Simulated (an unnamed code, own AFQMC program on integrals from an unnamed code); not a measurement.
**C₂H₂ (singlet): quantum Monte Carlo beside coupled cluster at distance C1–C2 = 1.197 Å, cc-pVDZ**

Aim: compute C₂H₂ (singlet) with auxiliary-field quantum Monte Carlo on the same integrals as coupled cluster, and set the energies side by side.

Program: unnamed code, Gaussian basis, and an in-house AFQMC program on its integrals; all values are calculated. Level of theory: cc-pVDZ, frozen cores. These are calculated values, not measurements.

Plan: PBE (unrestricted); r2SCAN (unrestricted); PBE0 (unrestricted); B3LYP (unrestricted); wB97M-V (unrestricted); B2PLYP (unrestricted); CCSD(T) on RHF; CCSDT(Q) on RHF; Phaseless AFQMC, CISD trial on RHF; Phaseless AFQMC, single-determinant trial on RHF; Free-projection AFQMC, CISD trial on RHF; UHF.

4 further runs of the same task are left out: 1 for a known fault of the program, 3 that didn't finish.

## Step 1: What is computed

The geometry derives from a PBE0/def2-TZVP stationary point (not a proven minimum). One bond is set to the value named and the two fragments are kept rigid.

4 atoms, charge 0, spin multiplicity 1.

Atoms are counted from 1 here; the program's logs count them from 0.

Bond lengths: C1–C2 1.197 Å, C1–H3 1.065 Å, C2–H4 1.065 Å. Angles: C2–C1–H3 180.0°, C1–C2–H4 180.0°.

## Step 2: PBE (unrestricted)

Contents of in.yaml:

```yaml
crystal:
  periodic: [false, false, false]
  atoms:
    - {symbol: C, position_ang: [0.000000, 0.000000, 0.598483]}
    - {symbol: C, position_ang: [0.000000, 0.000000, -0.598483]}
    - {symbol: H, position_ang: [0.000000, 0.000000, 1.663170]}
    - {symbol: H, position_ang: [0.000000, 0.000000, -1.663170]}
basis:
  gaussian: {orbitals: cc-pVDZ}
magnetization: {spin_polarized: true, initial_magnetization: 0}
hamiltonian: {xc: {name: PBE}}
output: {orbitals: {seedname: orbitals}}
```

Launch:

```sh
> dft run in.yaml --threads 1 --pin off --events-out ev --progress --plain --max-ram 1382MiB
```

Standard output:

```text
Functional definition: PBE
  name "PBE"
  cite "Perdew, Burke & Ernzerhof, Phys. Rev. Lett. 77, 3865 (1996) doi:10.1103/PhysRevLett.77.3865"
  parent pbe
  parameter kappa = 0.804
  parameter beta = 0.06672455060314922
  exchange = pbe_x(kappa = kappa, mu = beta*pi^2/3)
  correlation = pbe_c(beta = beta)
476 factors; their error is unknown
mean field evaluation 1: about -2096.9500 eV, gradient 2.7e1 eV
mean field evaluation 2: about -2095.5843 eV, gradient 3.2e1 eV
mean field evaluation 4: about -2101.3202 eV, gradient 1.4e-1 eV
mean field evaluation 8: about -2101.3094 eV, gradient 2.8e-3 eV
mean field -2101.30944081 eV, -77.2216976310 hartree, gradient 6.5e-6 eV, S^2 0.000000; 0 other end points of the search recorded, 0 dependent functions left out
reference -2101.30946068 eV, -77.2216983613 hartree; 7, 7 occupied and 31, 31 virtual orbitals, 476 factors
Total energy: -2101.30946068 eV, -77.2216983613 hartree
```

Wall time 0.51 s (1 thread of Arm Neoverse V2, shared host).

From the report: ⟨S²⟩ of the determinant 0.000 (pure singlet: 0.00).

## Step 3: r2SCAN (unrestricted)

Edit in.yaml of step 2 so:

```diff
@@ -10,3 +10,2 @@
 magnetization: {spin_polarized: true, initial_magnetization: 0}
-hamiltonian: {xc: {name: PBE}}
-output: {orbitals: {seedname: orbitals}}
+hamiltonian: {xc: {name: r2SCAN}}
```

Launched as before.

Standard output:

```text
Functional definition: r2SCAN
  name "r2SCAN"
  cite "Furness, Kaplan, Ning, Perdew & Sun, J. Phys. Chem. Lett. 11, 8208 (2020) doi:10.1021/acs.jpclett.0c02405"
  cite "Furness, Kaplan, Ning, Perdew & Sun, J. Phys. Chem. Lett. 11, 9248 (2020) doi:10.1021/acs.jpclett.0c03077"
  parent r2scan
  parameter k0 = 0.174
  parameter k1 = 0.065
  parameter a1 = 4.9479
  exchange = r2scan_x(k0 = k0, k1 = k1, a1 = a1)
  correlation = r2scan_c
476 factors; their error is unknown
mean field evaluation 1: about -2099.3399 eV, gradient 2.5e1 eV
mean field evaluation 2: about -2099.5350 eV, gradient 2.5e1 eV
mean field evaluation 4: about -2102.8506 eV, gradient 7.3e-2 eV
mean field evaluation 8: about -2102.8430 eV, gradient 9.8e-4 eV
mean field -2102.84300727 eV, -77.2780551588 hartree, gradient 3.0e-6 eV, S^2 0.000000; 0 other end points of the search recorded, 0 dependent functions left out
reference -2102.84301359 eV, -77.2780553912 hartree; 7, 7 occupied and 31, 31 virtual orbitals, 476 factors
Total energy: -2102.84301359 eV, -77.2780553912 hartree
```

Wall time 1.1 s (1 thread of Arm Neoverse V2, shared host).

From the report: ⟨S²⟩ of the determinant 0.000 (pure singlet: 0.00).

## Step 4: PBE0 (unrestricted)

Edit in.yaml of step 3 so:

```diff
@@ -10,2 +10,3 @@
 magnetization: {spin_polarized: true, initial_magnetization: 0}
-hamiltonian: {xc: {name: r2SCAN}}
+hamiltonian: {xc: {name: PBE0}}
+output: {orbitals: {seedname: orbitals}}
```

Launched as before.

Standard output:

```text
Functional definition: PBE0
  name "PBE0"
  cite "Adamo & Barone, J. Chem. Phys. 110, 6158 (1999) doi:10.1063/1.478522"
  cite "Perdew, Burke & Ernzerhof, Phys. Rev. Lett. 77, 3865 (1996) doi:10.1103/PhysRevLett.77.3865"
  parent pbe
  parameter a = 0.25
  parameter kappa = 0.804
  parameter beta = 0.06672455060314922
  exchange = (1 - a)*pbe_x(kappa = kappa, mu = beta*pi^2/3) + a*exact_x
  correlation = pbe_c(beta = beta)
352 factors; integrals over basis functions are off by at most 1.2e-3 eV
mean field evaluation 1: about -2098.8081 eV, gradient 2.2e1 eV
mean field evaluation 2: about -2099.6083 eV, gradient 1.9e1 eV
mean field evaluation 4: about -2101.5199 eV, gradient 1.7e-1 eV
mean field evaluation 8: about -2101.5184 eV, gradient 2.7e-4 eV
mean field -2101.51840431 eV, -77.2293768982 hartree, gradient 9.7e-7 eV, S^2 0.000000; 0 other end points of the search recorded, 0 dependent functions left out
reference -2101.51841980 eV, -77.2293774671 hartree; 7, 7 occupied and 31, 31 virtual orbitals, 352 factors
Total energy: -2101.51841980 eV, -77.2293774671 hartree
```

Wall time 0.51 s (1 thread of Arm Neoverse V2, shared host).

From the report: ⟨S²⟩ of the determinant 0.000 (pure singlet: 0.00).

## Step 5: B3LYP (unrestricted)

Edit in.yaml of step 4 so:

```diff
@@ -10,3 +10,2 @@
 magnetization: {spin_polarized: true, initial_magnetization: 0}
-hamiltonian: {xc: {name: PBE0}}
-output: {orbitals: {seedname: orbitals}}
+hamiltonian: {xc: {name: B3LYP}}
```

The command is unchanged.

Standard output (excerpt; [...] marks lines left out):

```text
Functional definition: B3LYP
  name "B3LYP"
  cite "Stephens, Devlin, Chabalowski & Frisch, J. Phys. Chem. 98, 11623 (1994) doi:10.1021/j100096a001"
  cite "Becke, Phys. Rev. A 38, 3098 (1988) doi:10.1103/PhysRevA.38.3098"
  cite "Lee, Yang & Parr, Phys. Rev. B 37, 785 (1988) doi:10.1103/PhysRevB.37.785"
  cite "Vosko, Wilk & Nusair, Can. J. Phys. 58, 1200 (1980) doi:10.1139/p80-159"
[...]
352 factors; integrals over basis functions are off by at most 1.2e-3 eV
[...]
mean field -2104.33257585 eV, -77.3327957945 hartree, gradient 8.2e-7 eV, S^2 0.000000; 0 other end points of the search recorded, 0 dependent functions left out
reference -2104.33272371 eV, -77.3328012285 hartree; 7, 7 occupied and 31, 31 virtual orbitals, 352 factors
Total energy: -2104.33272371 eV, -77.3328012285 hartree
```

It took 0.51 s on 1 thread of Arm Neoverse V2, shared host.

From the report: ⟨S²⟩ of the determinant 0.000 (pure singlet: 0.00).

## Step 6: wB97M-V (unrestricted)

Edit in.yaml of step 5 so:

```diff
@@ -10,2 +10,3 @@
 magnetization: {spin_polarized: true, initial_magnetization: 0}
-hamiltonian: {xc: {name: B3LYP}}
+hamiltonian: {xc: {name: wB97M-V}}
+output: {orbitals: {seedname: orbitals}}
```

The command is unchanged.

Standard output (excerpt; [...] marks lines left out):

```text
Functional definition: wB97M-V
  name "wB97M-V"
  cite "Mardirossian & Head-Gordon, J. Chem. Phys. 144, 214110 (2016) doi:10.1063/1.4952647"
  cite "Becke, J. Chem. Phys. 107, 8554 (1997) doi:10.1063/1.475007"
  cite "Vydrov & Van Voorhis, J. Chem. Phys. 133, 244103 (2010) doi:10.1063/1.3521275"
  # Of w^i u^j: cxij and so on, Table III.
[...]
  gx(w, u) = 1 - cx + cx01*u + cx10*w
  gss(w, u) = css00 + css04*u^4 + css10*w + css20*w^2 + css43*w^4*u^3
  gos(w, u) = cos00 + cos10*w + (cos20 + cos21*u)*w^2 + (cos60 + cos61*u)*w^6
[...]
      + integral(e_c_pw_mod_opposite_spin*gos(b97_w_opposite, b97_u_opposite)) + vv10(b, c)
352 factors; integrals over basis functions are off by at most 1.2e-3 eV
118 factors; integrals over basis functions are off by at most 9.3e-6 eV
[...]
mean field -2103.26124649 eV, -77.2934251670 hartree, gradient 8.4e-5 eV, S^2 0.000000; 0 other end points of the search recorded, 0 dependent functions left out
reference -2103.26127141 eV, -77.2934260826 hartree; 7, 7 occupied and 31, 31 virtual orbitals, 352 factors
Total energy: -2103.26127141 eV, -77.2934260826 hartree
```

It took 1.7 s on 1 thread of Arm Neoverse V2, shared host.

From the report: ⟨S²⟩ of the determinant 0.000 (pure singlet: 0.00).

## Step 7: B2PLYP (unrestricted)

Edit in.yaml of step 6 so:

```diff
@@ -10,3 +10,3 @@
 magnetization: {spin_polarized: true, initial_magnetization: 0}
-hamiltonian: {xc: {name: wB97M-V}}
-output: {orbitals: {seedname: orbitals}}
+hamiltonian: {xc: {name: B2PLYP}}
+correlation: {electrons: outside_noble_gas}
```

Launched as before.

Standard output (excerpt; [...] marks lines left out):

```text
Functional definition: B2PLYP
  name "B2PLYP"
  cite "Grimme, J. Chem. Phys. 124, 034108 (2006) doi:10.1063/1.2148954"
  cite "Becke, Phys. Rev. A 38, 3098 (1988) doi:10.1103/PhysRevA.38.3098"
  cite "Lee, Yang & Parr, Phys. Rev. B 37, 785 (1988) doi:10.1103/PhysRevB.37.785"
[...]
352 factors; integrals over basis functions are off by at most 1.2e-3 eV
[...]
mean field -2099.63188727 eV, -77.1600486756 hartree, gradient 1.5e-6 eV, S^2 0.000000; 0 other end points of the search recorded, 0 dependent functions left out
2 core orbitals not correlated: weight in the atoms' cores, before any rotation towards them, 1.000 or more for the frozen orbitals, at most 0.000 for the correlated occupied ones
reference -2099.63198460 eV, -77.1600522524 hartree; 5, 5 occupied and 31, 31 virtual orbitals, 352 factors
second order -8.73027199 eV of doubles, -0.00000000 eV of singles
Total energy: -2101.98915804 eV, -77.2466767785 hartree
```

Run time: 0.57 s. Hardware: 1 thread of Arm Neoverse V2, shared host.

From the report: ⟨S²⟩ of the determinant 0.000 (pure singlet: 0.00).

## Step 8: CCSD(T) on RHF

Edit in.yaml of step 7 so:

```diff
@@ -9,4 +9,3 @@
   gaussian: {orbitals: cc-pVDZ}
-magnetization: {spin_polarized: true, initial_magnetization: 0}
-hamiltonian: {xc: {name: B2PLYP}}
-correlation: {electrons: outside_noble_gas}
+magnetization: {spin_polarized: false}
+correlation: {method: ccsd_t, electrons: outside_noble_gas, hamiltonian_folder: ham}
```

The command is unchanged.

Standard output (excerpt; [...] marks lines left out):

```text
Functional definition: HF
  name "HF"
  cite "Fock, Z. Phys. 61, 126 (1930) doi:10.1007/BF01340294"
  parent pbe
[...]
352 factors; integrals over basis functions are off by at most 1.2e-3 eV
[...]
mean field -2090.54143643 eV, -76.8259807691 hartree, gradient 1.4e-6 eV, S^2 0.000000; 0 other end points of the search recorded, 0 dependent functions left out
2 core orbitals not correlated: weight in the atoms' cores, before any rotation towards them, 1.000 or more for the frozen orbitals, at most 0.000 for the correlated occupied ones
reference -2090.54143643 eV, -76.8259807691 hartree; 5, 5 occupied and 31, 31 virtual orbitals, 352 factors
second order -6.92509774 eV of doubles, -0.00000000 eV of singles
cycle   1  -7.09560534 eV  change   -1.7e-1 eV  update   6.6e-2
[...]
cycle   8  -7.39356272 eV  change    6.3e-6 eV  update   8.3e-6
perturbative correction -0.29741856 eV, -0.0109299304 hartree
Total energy: -2098.23241771 eV, -77.1086191179 hartree
```

Run time: 0.21 s. Hardware: 1 thread of Arm Neoverse V2, shared host.

From the report: correlation -7.6910 eV; T1 0.012; largest double amplitude 0.10.

This run also writes the integrals to the folder ham.

[end of part 1 of 2]
